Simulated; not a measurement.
Relaxed-ion elastic tensor of Ag2O in space group Pn-3m (No. 224; Ag on 4c, O on 2a) in GPa (Voigt order), plane-wave PAW PBE; density 6.91 g/cm³, 18.57 Å³ per atom.

```
73.1  68.5  68.5   0.0   0.0   0.0
68.5  73.1  68.5   0.0   0.0   0.0
68.5  68.5  73.1   0.0   0.0   0.0
 0.0   0.0   0.0   1.4   0.0   0.0
 0.0   0.0   0.0   0.0   1.4   0.0
 0.0   0.0   0.0   0.0   0.0   1.4
```

Q: Is the crystal mechanically stable?

A: On the edge, within the error: the smallest eigenvalue of C is 1.4 GPa.

Q: Work out the Voigt, Reuss and Hill averages.

A: K_V = 70.0, K_R = 70.0, K_H = 70.0; G_V = 1.7, G_R = 1.6, G_H = 1.7 GPa.

Q: Give Young's modulus, Poisson's ratio, Pugh's ratio and the universal anisotropy index.

A: E = 9KG/(3K + G) = 5.0 GPa; ν = 0.49; K/G = 41.73 (ductile by the Pugh limit of 1.75); A_U = 5G_V/G_R + K_V/K_R − 6 = 0.32.

Q: Estimate the sound speeds and the Debye temperature.

A: v_l = √((K + 4G/3)/ρ) = 3240 m/s, v_t = √(G/ρ) = 493 m/s, mean 564 m/s; Θ = (h/k)(3n/4πV)^(1/3) v_m = 63.4 K.

Q: Give the Zener ratio and Young's modulus along [100], [110] and [111].

A: A = 2C44/(C11 − C12) = 0.60; 1/E = S11 − 2(S11 − S12 − S44/2)Γ with Γ = 0, 1/4, 1/3 gives 6.8, 4.5, 4.1 GPa.

The PBE relaxation kept the symmetry of its start; of distortions, only those at the zone centre were tested. The run is not spin-polarised. The measured gap is 1.20 eV (photoconductivity; temperature not stated; as given in Jiangang He, Cesare Franchini, Journal of Physics Condensed Matter (2017), arXiv:1706.08159), which this level misses. As this level gives no gap, shear constants depend on the k-mesh and smearing (Fermi–Dirac, 0.1 eV here).

Potentials: the later of the program's two PAW sets.
